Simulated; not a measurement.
**NO+ (triplet): correlated methods under varied settings at distance N1–O2 = 1.016 Å**

What do other methods and options give for NO+ (triplet) at this geometry, and how long do they take?

Program: an electronic-structure code, Gaussian basis. Level of theory: the settings change from run to run. These are calculated values, not measurements.

32 further runs of the same task are left out: 3 for a known fault of the program, 27 that didn't finish, 2 set aside as unsound or not needed. Runs told in other sessions of the task aren't counted.

## Step 1: The geometry

The geometry derives from a PBE0/def2-TZVP stationary point (not a proven minimum). One bond is set to the value named and the two fragments are kept rigid.

2 atoms, charge 1, spin multiplicity 3.

Atoms are counted from 1 here; the program's logs count them from 0.

Bond lengths: N1–O2 1.016 Å.

## Step 2: CCSD on UHF/6-31G

The input, in.yaml:

```yaml
crystal:
  periodic: [false, false, false]
  atoms:
    - {symbol: N, position_ang: [0.000000, 0.000000, 0.000000]}
    - {symbol: O, position_ang: [0.000000, 0.000000, 1.016000]}
basis:
  gaussian: {orbitals: 6-31G, point_charges: [{charge: -0.50, position_ang: [3.270, -0.096, 0.669]}]}
total_charge: 1
magnetization: {spin_polarized: true, initial_magnetization: 2}
correlation: {method: ccsd, electrons: outside_noble_gas}
```

The run is started by

```
$ dft run in.yaml --threads 1 --pin off --events-out ev --progress --plain --max-ram 2393MiB
```

Standard output, cut to the lines that bear on the results:

```text
Functional definition: HF
  name "HF"
  cite "Fock, Z. Phys. 61, 126 (1930) doi:10.1007/BF01340294"
  parent pbe
[...]
212 factors; integrals over basis functions are off by at most 1.4e-4 eV
[...]
mean field -3500.13500067 eV, -128.6275887978 hartree, gradient 1.5e-7 eV, S^2 2.178783; 13 other end points of the search recorded, 0 dependent functions left out
determinant -3500.13500067 eV, -128.6275887978 hartree, with singles and doubles -3505.30806004 eV, -128.8176952233 hartree
determinant -3500.08546323 eV, -128.6257683304 hartree, with singles and doubles -3505.25420763 eV, -128.8157161837 hartree
determinant -3498.87577474 eV, -128.5813130985 hartree, with singles and doubles -3503.24084464 eV, -128.7417264585 hartree
determinant -3497.83882383 eV, -128.5432058556 hartree, with singles and doubles -3501.98480284 eV, -128.6955677740 hartree
determinant -3497.72532552 eV, -128.5390348694 hartree, with singles and doubles -3501.89202640 eV, -128.6921583024 hartree
determinant -3500.13500067 eV, -128.6275887978 hartree, with singles and doubles -3505.32410304 eV, -128.8182847928 hartree
determinant -3500.08546323 eV, -128.6257683304 hartree, with singles and doubles -3505.27057533 eV, -128.8163176856 hartree
2 core orbitals not correlated: weight in the atoms' cores, before any rotation towards them, 1.000 or more for the frozen orbitals, at most 0.000 for the correlated occupied ones
reference -3500.13500067 eV, -128.6275887978 hartree; 6, 4 occupied and 10, 12 virtual orbitals, 212 factors
second order -4.52580376 eV of doubles, -0.00000000 eV of singles
cycle   1  -5.18910312 eV  change   -7.4e-7 eV  update   3.6e-6
Total energy: -3505.32410379 eV, -128.8182848201 hartree
```

Wall time 1.2 s (1 thread of AMD EPYC 7B13, shared host).

From the report: ⟨S²⟩ of the determinant 2.179 (pure triplet: 2.00); correlation -5.1891 eV; T1 0.054; largest double amplitude 0.13.

## Step 3: MP2 on UHF/def2-SVPD

The input, in.yaml:

```yaml
crystal:
  periodic: [false, false, false]
  atoms:
    - {symbol: N, position_ang: [0.000000, 0.000000, 0.000000]}
    - {symbol: O, position_ang: [0.000000, 0.000000, 1.016000]}
basis:
  gaussian: {orbitals: def2-SVPD}
total_charge: 1
magnetization: {spin_polarized: true, initial_magnetization: 2}
correlation: {method: mp2, electrons: all}
accuracy: high
```

Same command.

Standard output:

```text
Functional definition: HF
  name "HF"
  cite "Fock, Z. Phys. 61, 126 (1930) doi:10.1007/BF01340294"
  parent pbe
  exchange = exact_x
  correlation = 0
775 factors; integrals over basis functions are off by at most 3.4e-9 eV
mean field evaluation 1: about -3494.6606 eV, gradient 2.7e1 eV
mean field evaluation 2: about -3494.6745 eV, gradient 2.7e1 eV
mean field evaluation 4: about -3497.3410 eV, gradient 3.9e0 eV
mean field evaluation 8: about -3497.8065 eV, gradient 7.9e-1 eV
mean field evaluation 16: about -3497.8464 eV, gradient 2.1e-8 eV
mean field evaluation 32: about -3496.6799 eV, gradient 1.5e-3 eV
mean field evaluation 64: about -3497.8388 eV, gradient 7.7e-1 eV
mean field -3497.84643326 eV, -128.5434854967 hartree, gradient 2.8e-8 eV, S^2 2.130994; 4 other end points of the search recorded, 0 dependent functions left out
reference -3497.84643326 eV, -128.5434854967 hartree; 8, 6 occupied and 35, 37 virtual orbitals, 775 factors
second order -7.18140739 eV of doubles, -0.00000000 eV of singles
Total energy: -3505.02784065 eV, -128.8073973507 hartree
```

It took 0.87 s on 1 thread of AMD EPYC 7B13, shared host.

From the report: ⟨S²⟩ of the determinant 2.131 (pure triplet: 2.00).

## Step 4: HF (UHF)/6-31G

The input, in.yaml:

```yaml
crystal:
  periodic: [false, false, false]
  atoms:
    - {symbol: N, position_ang: [0.000000, 0.000000, 0.000000]}
    - {symbol: O, position_ang: [0.000000, 0.000000, 1.016000]}
basis:
  gaussian: {orbitals: 6-31G}
total_charge: 1
magnetization: {spin_polarized: true, initial_magnetization: 2}
hamiltonian: {xc: hf, pseudopotentials: {relativity: none}}
output: {forces: true, orbitals: {seedname: orbitals}}
```

Launched as before.

Standard output, cut to the lines that bear on the results:

```text
Functional definition: HF
  name "HF"
  cite "Fock, Z. Phys. 61, 126 (1930) doi:10.1007/BF01340294"
  parent pbe
[...]
212 factors; integrals over basis functions are off by at most 1.4e-4 eV
[...]
mean field -3497.94052355 eV, -128.5469432514 hartree, gradient 2.9e-5 eV, S^2 2.177020; 0 other end points of the search recorded, 0 dependent functions left out
[...]
reference -3497.94052355 eV, -128.5469432514 hartree; 8, 6 occupied and 10, 12 virtual orbitals, 212 factors
Total energy: -3497.94052355 eV, -128.5469432514 hartree
Atom 0 at     0.000000     0.000000     0.000000 Å, force     0.000000     0.000000   -26.708418 eV/Å
Atom 1 at     0.000000     0.000000     1.016000 Å, force    -0.000000    -0.000000    26.708418 eV/Å
Dipole moment:    -0.000000     0.000000    -0.502342 e Å
```

Run time: 0.15 s. Hardware: 1 thread of AMD EPYC 7B13, shared host.

From the report: ⟨S²⟩ of the determinant 2.177 (pure triplet: 2.00).

## Step 5: BCCD(T) on UHF/6-31G

Edit in.yaml of step 4 so:

```diff
@@ -9,3 +9,5 @@
 magnetization: {spin_polarized: true, initial_magnetization: 2}
-hamiltonian: {xc: hf, pseudopotentials: {relativity: none}}
-output: {forces: true, orbitals: {seedname: orbitals}}
+correlation: {method: bccd_t, electrons: outside_noble_gas}
+accuracy: high
+scf: {lower_state_search: off}
+output: {forces: true}
```

Same command.

Standard output, cut to the lines that bear on the results:

```text
Functional definition: HF
  name "HF"
  cite "Fock, Z. Phys. 61, 126 (1930) doi:10.1007/BF01340294"
  parent pbe
[...]
351 factors; integrals over basis functions are off by at most 4.7e-9 eV
[...]
mean field -3497.94062326 eV, -128.5469469153 hartree, gradient 2.3e-8 eV, S^2 2.177022; 0 other end points of the search recorded, 0 dependent functions left out
2 core orbitals not correlated: weight in the atoms' cores, before any rotation towards them, 1.000 or more for the frozen orbitals, at most 0.000 for the correlated occupied ones
reference -3497.94062326 eV, -128.5469469153 hartree; 6, 4 occupied and 10, 12 virtual orbitals, 351 factors
second order -4.52414641 eV of doubles, -0.00000000 eV of singles
cycle   1  -4.64408729 eV  change   -1.2e-1 eV  update   8.6e-2
[...]
cycle  26  -5.11883648 eV  change   3.0e-10 eV  update  5.7e-10
perturbative correction -0.16432627 eV, -0.0060388790 hartree
[...]
Total energy: -3503.22378600 eV, -128.7410995651 hartree
Atom 0 at     0.000000     0.000000     0.000000 Å, force    -0.000000    -0.000000   -31.731249 eV/Å
Atom 1 at     0.000000     0.000000     1.016000 Å, force     0.000000     0.000000    31.731249 eV/Å
Dipole moment:     0.000000     0.000000    -0.397021 e Å
Checks for a lower state left out: starts, cluster_reference, orbital_swaps, neighbouring_geometries, increment
```

It took 0.84 s on 1 thread of AMD EPYC 7B13, shared host.

From the report: ⟨S²⟩ of the determinant 2.177 (pure triplet: 2.00); correlation -5.2832 eV; largest double amplitude 0.12.

## Step 6: CCSDT(Q)/6-31G

Edit in.yaml of step 5 so:

```diff
@@ -9,5 +9,4 @@
 magnetization: {spin_polarized: true, initial_magnetization: 2}
-correlation: {method: bccd_t, electrons: outside_noble_gas}
-accuracy: high
+hamiltonian: {xc: {name: B3LYP}}
+correlation: {method: ccsdt_q, electrons: outside_noble_gas, diis_vectors: 12}
 scf: {lower_state_search: off}
-output: {forces: true}
```

Launched as before.

Standard output, cut to the lines that bear on the results:

```text
Functional definition: B3LYP
  name "B3LYP"
  cite "Stephens, Devlin, Chabalowski & Frisch, J. Phys. Chem. 98, 11623 (1994) doi:10.1021/j100096a001"
  cite "Becke, Phys. Rev. A 38, 3098 (1988) doi:10.1103/PhysRevA.38.3098"
  cite "Lee, Yang & Parr, Phys. Rev. B 37, 785 (1988) doi:10.1103/PhysRevB.37.785"
  cite "Vosko, Wilk & Nusair, Can. J. Phys. 58, 1200 (1980) doi:10.1139/p80-159"
[...]
336 factors; integrals over basis functions are off by at most 5.0e-8 eV
[...]
mean field -3514.26642566 eV, -129.1469090877 hartree, gradient 3.5e-6 eV, S^2 2.007562; 0 other end points of the search recorded, 0 dependent functions left out
2 core orbitals not correlated: weight in the atoms' cores, before any rotation towards them, 1.000 or more for the frozen orbitals, at most 0.000 for the correlated occupied ones
reference -3497.21362077 eV, -128.5202300669 hartree; 6, 4 occupied and 10, 12 virtual orbitals, 336 factors
second order -5.85471490 eV of doubles, -0.30682904 eV of singles
cycle   1  -5.39951451 eV  change    7.5e-1 eV  update   1.0e-1
[...]
cycle  15  -6.00274034 eV  change   -6.8e-7 eV  update   8.2e-7
perturbative correction -0.04049204 eV, -0.0014880551 hartree
Total energy: -3503.25685316 eV, -128.7423147607 hartree
Checks for a lower state left out: stability, starts, cluster_reference, orbital_swaps, neighbouring_geometries, increment
```

Wall time 3.5 s (1 thread of AMD EPYC 7B13, shared host).

From the report: ⟨S²⟩ of the determinant 2.008 (pure triplet: 2.00); correlation -6.0432 eV; T1 0.021; largest double amplitude 0.12. The orbitals are Kohn-Sham ones, so correlation energy and T1 don't compare with those on Hartree-Fock orbitals.

## Step 7: The runs in one table

Where basis and cores are those of an earlier FCI/6-31G run (-3503.2767 eV), and the records show the same count of frozen orbitals and kind of state, the miss against it is given; a blank cell means that this couldn't be shown.

| level | correlated | functions | energy (eV) | from FCI (meV) | time |
| --- | --- | --- | --- | --- | --- |
| CCSD on UHF/6-31G (beside a point charge) | outside noble gas | 18 | -3505.3241 |  | 1.2 s |
| MP2 on UHF/def2-SVPD | all | 43 | -3505.0278 |  | 0.87 s |
| HF (UHF)/6-31G |  | 18 | -3497.9405 |  | 0.15 s |
| BCCD(T) on UHF/6-31G | outside noble gas | 18 | -3503.2238 | 52.9 | 0.84 s |
| CCSDT(Q)/6-31G (on B3LYP orbitals) | outside noble gas | 18 | -3503.2569 | 19.9 | 3.5 s |

## Step 8: Outcome

```
quantity                                      value
    runs                                          5
quickest                     HF (UHF)/6-31G, 0.15 s
 slowest  CCSDT(Q)/6-31G (on B3LYP orbitals), 3.5 s
```

**Reading.** Total energies in different bases, with other cores or another treatment of relativity can't be set against each other. CCSDT(Q)/6-31G (on B3LYP orbitals) took 23 times as long as HF (UHF)/6-31G; the jobs differ in more than the method. Among the correlated runs with a miss given, it spans +20 to +53 meV. Cores frozen from Kohn-Sham orbitals shift the total energy.
